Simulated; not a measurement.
# Computed properties of Cu

Cu:
```
Cu
1.0
    0.00000     1.78005     1.78005
    1.78005     0.00000     1.78005
    1.78005     1.78005     0.00000
Cu
1
Direct
  0.00000   0.00000   0.00000
```

Space group Fm-3m (No. 225), fcc (Cu type); conventional cell a = b = c = 3.560 Å, α = β = γ = 90.00°.

Method: the unnamed program at the r²SCAN+D4 level (PAW). Geometry: relaxed at this level of theory. Other levels are named where they apply.

### Cell and energy

- Volume per atom = 11.28 Å³
- Density = 9.35 g/cm³

### Electronic structure

- Electronic character = metallic (no gap)
- Density of states at the Fermi level = 0.28 states/eV per atom (mean over ±0.08 eV)

Measured values beside these (the calculation is for a static lattice, so differences also hold thermal and zero-point effects unless the basis says static lattice):

```tsv
quantity	measured	r²SCAN+D4	basis and source
a (Å)	3.595	3.560	static lattice; 0 K; as given in Gábor I. Csonka, John P. Perdew, Adrienn Ruzsinszky et al., Physical Review B (2009), arXiv:0903.4037
```

Symmetry was held in the r²SCAN+D4 relaxation. The run is not spin-polarised. The pairwise dispersion correction was not fitted to metals.

Potentials: the later of the program's two PAW sets.
